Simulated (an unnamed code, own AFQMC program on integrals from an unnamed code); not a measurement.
# BSiH (singlet): AFQMC on the coupled-cluster ladder at distance Si1–B2 = 2.039 Å, 6-31G, part 3 of 4

unnamed code, Gaussian basis, and an in-house AFQMC program on its integrals; all values are calculated; 6-31G, frozen cores. Earlier steps stand in the parts before.

## 21. CCSDT(Q) on UHF

File in.yaml:

```yaml
crystal:
  periodic: [false, false, false]
  atoms:
    - {symbol: Si, position_ang: [0.000000, 0.000000, 0.174230]}
    - {symbol: B, position_ang: [0.000000, 0.000000, -1.864326]}
    - {symbol: H, position_ang: [0.000000, 0.000000, 1.690095]}
basis:
  gaussian: {orbitals: 6-31G}
magnetization: {spin_polarized: true, initial_magnetization: 0}
correlation: {method: ccsdt_q, electrons: outside_noble_gas}
```

Launch:

```sh
> dft run in.yaml --threads 1 --pin off --events-out ev --progress --plain --max-ram 16896MiB --backend cuda --devices 0, --max-vram 18GiB
```

What it wrote:

```text
Functional definition: HF
  name "HF"
  cite "Fock, Z. Phys. 61, 126 (1930) doi:10.1007/BF01340294"
  parent pbe
  exchange = exact_x
  correlation = 0
499 factors; integrals over basis functions are off by at most 1.1e-7 eV
mean field evaluation 1: about -8541.0876 eV, gradient 4.9e0 eV
mean field evaluation 2: about -8541.0890 eV, gradient 4.9e0 eV
mean field evaluation 4: about -8541.4924 eV, gradient 9.5e-1 eV
mean field evaluation 8: about -8541.5260 eV, gradient 4.1e-3 eV
mean field evaluation 16: about -8541.5224 eV, gradient 2.7e-1 eV
mean field evaluation 32: about -8542.4008 eV, gradient 1.4e-2 eV
mean field evaluation 64: about -8542.3504 eV, gradient 8.5e-1 eV
mean field evaluation 96: about -8542.3420 eV, gradient 8.3e-2 eV
mean field evaluation 128: about -8542.3425 eV, gradient 2.6e-5 eV
mean field evaluation 160: about -8538.4085 eV, gradient 8.6e0 eV
mean field evaluation 192: about -8542.3896 eV, gradient 3.6e-1 eV
mean field evaluation 224: about -8536.8010 eV, gradient 1.0e1 eV
mean field evaluation 256: about -8535.4155 eV, gradient 1.0e1 eV
mean field evaluation 288: about -8537.2911 eV, gradient 8.2e0 eV
mean field evaluation 320: about -8541.6689 eV, gradient 2.2e0 eV
mean field evaluation 352: about -8542.3425 eV, gradient 1.4e-3 eV
mean field evaluation 384: about -8541.5260 eV, gradient 1.9e-2 eV
mean field evaluation 416: about -8541.5141 eV, gradient 1.4e-1 eV
mean field evaluation 448: about -8542.0637 eV, gradient 2.4e0 eV
mean field evaluation 480: about -8541.9023 eV, gradient 4.4e-3 eV
mean field evaluation 512: about -8539.0124 eV, gradient 5.8e-4 eV
mean field evaluation 544: about -8541.2510 eV, gradient 1.9e-1 eV
mean field evaluation 576: about -8541.2509 eV, gradient 1.9e-1 eV
mean field evaluation 608: about -8541.5179 eV, gradient 1.6e0 eV
mean field evaluation 640: about -8541.2608 eV, gradient 2.0e-1 eV
mean field evaluation 672: about -8541.2507 eV, gradient 1.9e-1 eV
mean field evaluation 704: about -8542.3424 eV, gradient 4.2e-2 eV
mean field evaluation 736: about -8541.5278 eV, gradient 8.5e-3 eV
mean field evaluation 768: about -8540.4797 eV, gradient 3.7e0 eV
mean field evaluation 800: about -8538.8361 eV, gradient 3.2e-1 eV
mean field evaluation 832: about -8541.5402 eV, gradient 1.5e0 eV
mean field evaluation 864: about -8541.2385 eV, gradient 2.2e-1 eV
mean field evaluation 896: about -8541.2827 eV, gradient 3.4e-1 eV
mean field evaluation 928: about -8541.8990 eV, gradient 3.6e-2 eV
mean field -8542.48654790 eV, -313.9305903299 hartree, gradient 7.7e-6 eV, S^2 1.785007; 22 other end points of the search recorded, 0 dependent functions left out
determinant -8542.48654790 eV, -313.9305903299 hartree, with singles and doubles -8544.97607632 eV, -314.0220788119 hartree
determinant -8542.40082956 eV, -313.9274402392 hartree, with singles and doubles -8545.51126719 eV, -314.0417467137 hartree
determinant -8542.40039963 eV, -313.9274244395 hartree, with singles and doubles -8545.51915011 eV, -314.0420364057 hartree
determinant -8542.34254696 eV, -313.9252983932 hartree, with singles and doubles -8545.55493452 eV, -314.0433514583 hartree
determinant -8541.96317578 eV, -313.9113567594 hartree, with singles and doubles -8545.25417887 eV, -314.0322988923 hartree
determinant -8541.90233655 eV, -313.9091209590 hartree, with singles and doubles -8544.97899578 eV, -314.0221861000 hartree
determinant -8541.52785559 eV, -313.8953590374 hartree, with singles and doubles -8544.89975657 eV, -314.0192741130 hartree
determinant -8541.52601571 eV, -313.8952914231 hartree, with singles and doubles -8544.89992691 eV, -314.0192803729 hartree
determinant -8540.04718242 eV, -313.8409453021 hartree, with singles and doubles -8542.60188665 eV, -313.9348289509 hartree
determinant -8539.70015926 eV, -313.8281924361 hartree, with singles and doubles -8543.01576135 eV, -313.9500385655 hartree
determinant -8539.01241811 eV, -313.8029184151 hartree, with singles and doubles -8541.56805650 eV, -313.8968363936 hartree
determinant -8542.48654790 eV, -313.9305903299 hartree, with singles and doubles -8545.00802093 eV, -314.0232527547 hartree
determinant -8542.40082956 eV, -313.9274402392 hartree, with singles and doubles -8545.61134823 eV, -314.0454246240 hartree
determinant -8542.40039963 eV, -313.9274244395 hartree, with singles and doubles -8545.61088413 eV, -314.0454075687 hartree
determinant -8542.34254696 eV, -313.9252983932 hartree, with singles and doubles -8545.61516408 eV, -314.0455648539 hartree
determinant -8541.96317578 eV, -313.9113567594 hartree, with singles and doubles -8545.50229130 eV, -314.0414168559 hartree
6 core orbitals not correlated: weight in the atoms' cores, before any rotation towards them, 1.000 or more for the frozen orbitals, at most 0.000 for the correlated occupied ones
reference -8542.34254696 eV, -313.9252983932 hartree; 4, 4 occupied and 14, 14 virtual orbitals, 499 factors
second order -2.16190314 eV of doubles, -0.00000000 eV of singles
cycle   1  -2.68167606 eV  change   -5.2e-1 eV  update   1.1e-1
cycle   2  -3.08374966 eV  change   -4.0e-1 eV  update   6.3e-2
cycle   3  -3.31516755 eV  change   -2.3e-1 eV  update   4.2e-2
cycle   4  -3.34422627 eV  change   -2.9e-2 eV  update   2.8e-2
cycle   5  -3.37595699 eV  change   -3.2e-2 eV  update   2.5e-2
cycle   6  -3.41796561 eV  change   -4.2e-2 eV  update   2.3e-2
cycle   7  -3.47612629 eV  change   -5.8e-2 eV  update   2.2e-2
cycle   8  -3.65742844 eV  change   -1.8e-1 eV  update   1.8e-2
cycle   9  -3.65249394 eV  change    4.9e-3 eV  update   8.2e-3
cycle  10  -3.66776671 eV  change   -1.5e-2 eV  update   5.6e-3
cycle  11  -3.68441538 eV  change   -1.7e-2 eV  update   2.8e-3
cycle  12  -3.66840855 eV  change    1.6e-2 eV  update   1.8e-3
cycle  13  -3.67990912 eV  change   -1.2e-2 eV  update   1.7e-3
cycle  14  -3.67675708 eV  change    3.2e-3 eV  update   5.7e-4
cycle  15  -3.67857626 eV  change   -1.8e-3 eV  update   5.4e-4
cycle  16  -3.67997604 eV  change   -1.4e-3 eV  update   2.4e-4
cycle  17  -3.67998598 eV  change   -9.9e-6 eV  update   6.8e-5
cycle  18  -3.68002527 eV  change   -3.9e-5 eV  update   3.4e-5
cycle  19  -3.68005647 eV  change   -3.1e-5 eV  update   1.9e-5
cycle  20  -3.68006435 eV  change   -7.9e-6 eV  update   1.0e-5
cycle  21  -3.68006351 eV  change    8.4e-7 eV  update   4.2e-6
cycle  22  -3.68006042 eV  change    3.1e-6 eV  update   2.1e-6
cycle  23  -3.68005663 eV  change    3.8e-6 eV  update   1.1e-6
cycle  24  -3.68005731 eV  change   -6.8e-7 eV  update   4.4e-7
cycle  25  -3.68005716 eV  change    1.5e-7 eV  update   1.9e-7
perturbative correction -0.04111200 eV, -0.0015108382 hartree
WARN: the results are in doubt because among natural orbitals full CI differs from the method by +0.828 eV
Total energy: -8546.06371613 eV, -314.0620488377 hartree
In doubt: among natural orbitals full CI differs from the method by +0.828 eV
```

Run time: 30 s. Hardware: 1 × NVIDIA H100 80GB HBM3 with 1 thread of AMD EPYC 7R13 (Zen 3), shared host; peak host memory 1.5 GiB.

From the report: ⟨S²⟩ of the determinant 1.000 (pure singlet: 0.00); correlation -3.7212 eV; T1 0.027; largest double amplitude 0.91. The determinant is far from a pure spin state, so its energy mixes those of several spin states (harmless only where they are near-degenerate, as at dissociation). The program marks this result as in doubt; its last lines say why.

## 22. CCSDTQ on UHF

in.yaml, as its differences from that of step 21:

```diff
@@ -9,2 +9,2 @@
 magnetization: {spin_polarized: true, initial_magnetization: 0}
-correlation: {method: ccsdt_q, electrons: outside_noble_gas}
+correlation: {method: ccsdtq, electrons: outside_noble_gas}
```

Launched as before.

What it wrote:

```text
Functional definition: HF
  name "HF"
  cite "Fock, Z. Phys. 61, 126 (1930) doi:10.1007/BF01340294"
  parent pbe
  exchange = exact_x
  correlation = 0
499 factors; integrals over basis functions are off by at most 1.1e-7 eV
mean field evaluation 1: about -8541.0876 eV, gradient 4.9e0 eV
mean field evaluation 2: about -8541.0890 eV, gradient 4.9e0 eV
mean field evaluation 4: about -8541.4924 eV, gradient 9.5e-1 eV
mean field evaluation 8: about -8541.5260 eV, gradient 4.1e-3 eV
mean field evaluation 16: about -8541.5224 eV, gradient 2.7e-1 eV
mean field evaluation 32: about -8542.4008 eV, gradient 1.4e-2 eV
mean field evaluation 64: about -8542.3504 eV, gradient 8.5e-1 eV
mean field evaluation 96: about -8542.3420 eV, gradient 8.3e-2 eV
mean field evaluation 128: about -8542.3425 eV, gradient 2.6e-5 eV
mean field evaluation 160: about -8538.4085 eV, gradient 8.6e0 eV
mean field evaluation 192: about -8542.3896 eV, gradient 3.6e-1 eV
mean field evaluation 224: about -8536.8010 eV, gradient 1.0e1 eV
mean field evaluation 256: about -8535.4155 eV, gradient 1.0e1 eV
mean field evaluation 288: about -8537.2911 eV, gradient 8.2e0 eV
mean field evaluation 320: about -8541.6689 eV, gradient 2.2e0 eV
mean field evaluation 352: about -8542.3425 eV, gradient 1.4e-3 eV
mean field evaluation 384: about -8541.5260 eV, gradient 1.9e-2 eV
mean field evaluation 416: about -8541.5141 eV, gradient 1.4e-1 eV
mean field evaluation 448: about -8542.0637 eV, gradient 2.4e0 eV
mean field evaluation 480: about -8541.9023 eV, gradient 4.4e-3 eV
mean field evaluation 512: about -8539.0124 eV, gradient 5.8e-4 eV
mean field evaluation 544: about -8541.2510 eV, gradient 1.9e-1 eV
mean field evaluation 576: about -8541.2509 eV, gradient 1.9e-1 eV
mean field evaluation 608: about -8541.5179 eV, gradient 1.6e0 eV
mean field evaluation 640: about -8541.2608 eV, gradient 2.0e-1 eV
mean field evaluation 672: about -8541.2507 eV, gradient 1.9e-1 eV
mean field evaluation 704: about -8542.3424 eV, gradient 4.2e-2 eV
mean field evaluation 736: about -8541.5278 eV, gradient 8.5e-3 eV
mean field evaluation 768: about -8540.4797 eV, gradient 3.7e0 eV
mean field evaluation 800: about -8538.8361 eV, gradient 3.2e-1 eV
mean field evaluation 832: about -8541.5402 eV, gradient 1.5e0 eV
mean field evaluation 864: about -8541.2385 eV, gradient 2.2e-1 eV
mean field evaluation 896: about -8541.2827 eV, gradient 3.4e-1 eV
mean field evaluation 928: about -8541.8990 eV, gradient 3.6e-2 eV
mean field -8542.48654790 eV, -313.9305903299 hartree, gradient 7.7e-6 eV, S^2 1.785007; 22 other end points of the search recorded, 0 dependent functions left out
determinant -8542.48654790 eV, -313.9305903299 hartree, with singles and doubles -8544.97607632 eV, -314.0220788119 hartree
determinant -8542.40082956 eV, -313.9274402392 hartree, with singles and doubles -8545.51126719 eV, -314.0417467137 hartree
determinant -8542.40039963 eV, -313.9274244395 hartree, with singles and doubles -8545.51915011 eV, -314.0420364057 hartree
determinant -8542.34254696 eV, -313.9252983932 hartree, with singles and doubles -8545.55493452 eV, -314.0433514583 hartree
determinant -8541.96317578 eV, -313.9113567594 hartree, with singles and doubles -8545.25417887 eV, -314.0322988923 hartree
determinant -8541.90233655 eV, -313.9091209590 hartree, with singles and doubles -8544.97899578 eV, -314.0221861000 hartree
determinant -8541.52785559 eV, -313.8953590374 hartree, with singles and doubles -8544.89975657 eV, -314.0192741130 hartree
determinant -8541.52601571 eV, -313.8952914231 hartree, with singles and doubles -8544.89992691 eV, -314.0192803729 hartree
determinant -8540.04718242 eV, -313.8409453021 hartree, with singles and doubles -8542.60188665 eV, -313.9348289509 hartree
determinant -8539.70015926 eV, -313.8281924361 hartree, with singles and doubles -8543.01576135 eV, -313.9500385655 hartree
determinant -8539.01241811 eV, -313.8029184151 hartree, with singles and doubles -8541.56805650 eV, -313.8968363936 hartree
determinant -8542.48654790 eV, -313.9305903299 hartree, with singles and doubles -8545.00802093 eV, -314.0232527547 hartree
determinant -8542.40082956 eV, -313.9274402392 hartree, with singles and doubles -8545.61134823 eV, -314.0454246240 hartree
determinant -8542.40039963 eV, -313.9274244395 hartree, with singles and doubles -8545.61088413 eV, -314.0454075687 hartree
determinant -8542.34254696 eV, -313.9252983932 hartree, with singles and doubles -8545.61516408 eV, -314.0455648539 hartree
determinant -8541.96317578 eV, -313.9113567594 hartree, with singles and doubles -8545.50229130 eV, -314.0414168559 hartree
6 core orbitals not correlated: weight in the atoms' cores, before any rotation towards them, 1.000 or more for the frozen orbitals, at most 0.000 for the correlated occupied ones
reference -8542.34254696 eV, -313.9252983932 hartree; 4, 4 occupied and 14, 14 virtual orbitals, 499 factors
second order -2.16190314 eV of doubles, -0.00000000 eV of singles
cycle   1  -2.68167722 eV  change   -5.2e-1 eV  update   1.1e-1
cycle   2  -3.08735300 eV  change   -4.1e-1 eV  update   6.4e-2
cycle   3  -3.31212342 eV  change   -2.2e-1 eV  update   4.3e-2
cycle   4  -3.35309975 eV  change   -4.1e-2 eV  update   2.8e-2
cycle   5  -3.38299274 eV  change   -3.0e-2 eV  update   2.5e-2
cycle   6  -3.42639361 eV  change   -4.3e-2 eV  update   2.4e-2
cycle   7  -3.46521558 eV  change   -3.9e-2 eV  update   2.2e-2
cycle   8  -3.61959371 eV  change   -1.5e-1 eV  update   2.0e-2
cycle   9  -3.70173002 eV  change   -8.2e-2 eV  update   1.2e-2
cycle  10  -3.68624935 eV  change    1.5e-2 eV  update   8.0e-3
cycle  11  -3.70844090 eV  change   -2.2e-2 eV  update   5.7e-3
cycle  12  -3.70616413 eV  change    2.3e-3 eV  update   4.0e-3
cycle  13  -3.70895484 eV  change   -2.8e-3 eV  update   2.9e-3
cycle  14  -3.71554872 eV  change   -6.6e-3 eV  update   1.8e-3
cycle  15  -3.71343755 eV  change    2.1e-3 eV  update   8.3e-4
cycle  16  -3.71519445 eV  change   -1.8e-3 eV  update   5.1e-4
cycle  17  -3.71463386 eV  change    5.6e-4 eV  update   3.0e-4
cycle  18  -3.71489064 eV  change   -2.6e-4 eV  update   1.6e-4
cycle  19  -3.71488651 eV  change    4.1e-6 eV  update   8.7e-5
cycle  20  -3.71489283 eV  change   -6.3e-6 eV  update   6.1e-5
cycle  21  -3.71487471 eV  change    1.8e-5 eV  update   3.7e-5
cycle  22  -3.71485116 eV  change    2.4e-5 eV  update   1.9e-5
cycle  23  -3.71483396 eV  change    1.7e-5 eV  update   7.5e-6
cycle  24  -3.71483148 eV  change    2.5e-6 eV  update   4.3e-6
cycle  25  -3.71483058 eV  change    9.0e-7 eV  update   3.3e-6
cycle  26  -3.71483110 eV  change   -5.2e-7 eV  update   1.7e-6
cycle  27  -3.71483132 eV  change   -2.1e-7 eV  update   1.2e-6
cycle  28  -3.71483130 eV  change    2.0e-8 eV  update   9.8e-7
cycle  29  -3.71483148 eV  change   -1.8e-7 eV  update   8.1e-7
cycle  30  -3.71483172 eV  change   -2.5e-7 eV  update   4.0e-7
cycle  31  -3.71483160 eV  change    1.2e-7 eV  update   2.8e-7
cycle  32  -3.71483150 eV  change    9.8e-8 eV  update   1.3e-7
WARN: the results are in doubt because among natural orbitals full CI differs from the method by +0.829 eV
Total energy: -8546.05737847 eV, -314.0618159329 hartree
In doubt: among natural orbitals full CI differs from the method by +0.829 eV
```

Wall time 40 s (1 × NVIDIA H100 80GB HBM3 with 1 thread of AMD EPYC 7R13 (Zen 3), shared host); peak host memory 1.5 GiB.

From the report: ⟨S²⟩ of the determinant 1.000 (pure singlet: 0.00); correlation -3.7148 eV; T1 0.026; largest double amplitude 0.97. The determinant is far from a pure spin state, so its energy mixes those of several spin states (harmless only where they are near-degenerate, as at dissociation). The program marks this result as in doubt; its last lines say why.

## 23. Phaseless AFQMC, CISD trial on UHF

It reads the integrals that the CCSD(T) run on this determinant wrote.

Launch:

```sh
> afqmc ham --method phaseless --trial cisd --walkers 4000 --populations 20 --least-time 60 --time-step 0.005 --steps-per-block 50 --equilibration-blocks 28 --max-blocks 4000 --target-error 0.00017 --factor-cut 1e-05 --start spin_pure --seed 3202 --release-times 0.24,0.51,0.99,1.62,2.4 --release-step 0.03 --release-every 3 --taylor-order 6
```

What it wrote:

```text
orbitals 18  electrons 4 4  factors 106 of 298
reference energy -313.92529673 Eh
CCSD correlation -0.12026647 Eh in 16 cycles, weight of the determinant in the CISD state 0.7508
energy of the start -314.092829 Eh
 block  time / (1/Eh)  mean weight  energy / Eh
     1     0.250  0.9994  -314.072708
     2     0.500  0.9997  -314.060688
     3     0.750  0.9997  -314.052459
     4     1.000  0.9997  -314.047109
     5     1.250  1.0000  -314.043051
     6     1.500  1.0000  -314.040686
     7     1.750  0.9998  -314.038271
     8     2.000  0.9999  -314.036674
     9     2.250  0.9999  -314.035419
    10     2.500  1.0000  -314.035262
    13     3.250  1.0000  -314.033564
    16     4.000  1.0000  -314.032327
    19     4.750  0.9999  -314.031418
    22     5.500  0.9999  -314.031298
    25     6.250  1.0002  -314.032073
    28     7.000  1.0001  -314.032276
    31     7.750  1.0000  -314.031577
    34     8.500  1.0000  -314.032373
    37     9.250  1.0000  -314.032836
    40    10.000  1.0001  -314.032084
    43    10.750  1.0001  -314.033163
    46    11.500  1.0000  -314.033113
    49    12.250  0.9999  -314.033097
    52    13.000  0.9996  -314.032532
    55    13.750  1.0001  -314.033531
    58    14.500  1.0002  -314.034409
    61    15.250  0.9999  -314.033781
    64    16.000  1.0000  -314.032295
    67    16.750  1.0000  -314.032414
    70    17.500  0.9999  -314.033151
    73    18.250  1.0000  -314.033078
    76    19.000  1.0002  -314.032854
    79    19.750  0.9997  -314.033998
    82    20.500  0.9999  -314.032982
    85    21.250  1.0000  -314.033603
    88    22.000  1.0000  -314.033818
    91    22.750  0.9996  -314.032836
    94    23.500  1.0001  -314.033427
    97    24.250  1.0002  -314.032595
   100    25.000  1.0003  -314.034068
   103    25.750  0.9999  -314.033999
   106    26.500  1.0000  -314.032438
   109    27.250  1.0002  -314.032478
   112    28.000  1.0000  -314.032352
   115    28.750  0.9999  -314.033150
   118    29.500  1.0001  -314.031916
   121    30.250  1.0000  -314.032390
   124    31.000  1.0001  -314.034064
   127    31.750  1.0003  -314.034771
   130    32.500  1.0003  -314.033325
   133    33.250  1.0001  -314.033521
   136    34.000  0.9997  -314.032037
   139    34.750  0.9995  -314.034015
   142    35.500  1.0002  -314.032988
   145    36.250  1.0001  -314.032313
   148    37.000  1.0003  -314.034402
error from the spread of 20 populations
released: time / (1/Eh)  energy / Eh  error  mean overlap
  0.24  -314.032606  0.000126  0.9992
  0.51  -314.032342  0.000161  1.0002
  0.99  -314.032266  0.000666  0.9997
  1.62  -314.031029  0.000243  0.9964
  2.40  -314.031470  0.000286  0.9967
energy -314.033002 +/- 0.000161 Eh
```

Energy -8545.2733 ± 0.0044 eV. Caveats: constraint bias not in the error; large difference.

[end of part 3 of 4]
